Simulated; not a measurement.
### Question
RuO2 (rutile, space group No. 136) is relaxed with LDA in a plane-wave PAW code. What lattice parameters of the conventional cell result?

### Answer
a = 4.426 Å, c = 3.074 Å.

### Question
Give the free coordinates with the occupied sites.

### Answer
In one choice of origin and axes:

```
atom  site  symmetry       x       y       z
----  ----  --------  ------  ------  ------
Ru      2a      m.mm  0.0000  0.0000  0.0000
O       4f      m.2m  0.3064  0.3064  0.0000
```

### Question
Is it a metal or does it have a gap at this level?

### Answer
No gap at this level.

Measured, for comparison: a (Å) 4.497 [room temperature; as given in Zenji Hiroi, Progress in Solid State Chemistry (2015), arXiv:1503.02262] against 4.426; c (Å) 3.105 [room temperature; as given in Zenji Hiroi, Progress in Solid State Chemistry (2015), arXiv:1503.02262] against 3.074. The calculation is for a static lattice.

Space group P4_2/mnm (rutile). The cell was relaxed with LDA under the symmetry of its start; of distortions, only those at the zone centre were tested. No spin polarisation was allowed. Spin–orbit coupling is left out wherever it is not named.

Potentials: the later of the program's two PAW sets.
